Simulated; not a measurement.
In plane-wave PAW r²SCAN, FeAs$_{2}$ in the orthorhombic phase (Pnnm; Fe on 2a, As on 4g) relaxes to a = 5.250 Å, b = 5.966 Å, c = 2.873 Å. Fe has 6 nearest neighbours from 2.36 Å (octahedral).

The Kohn–Sham gap is 0.51 eV (indirect). Electrons at the band edge weigh 0.92, 1.1, 3.2 mₑ (principal values).

An equation-of-state fit gives a bulk modulus of 148 GPa. Bader charges are Fe +0.30, As -0.15 e.

Measured, for comparison: gap (eV) 0.22 [transport: resistivity; temperature not stated; as given in A. Pishtshev, P. Rubin, Physical review. B. (2016), arXiv:1603.02958] against 0.51 (no spin–orbit coupling). The calculation is for a static lattice.

The workflow started from a Materials Project entry (that database holds measured and hypothetical structures alike); the Crystallography Open Database files this formula in space group No. 58, but the cells were not matched. Whether it is the stable phase at ambient conditions was not checked. The r²SCAN relaxation kept the symmetry of its start; its stability against distortions is not shown here. The run is not spin-polarised. Spin–orbit coupling is left out wherever it is not named.

Potentials: the later of the program's two PAW sets.
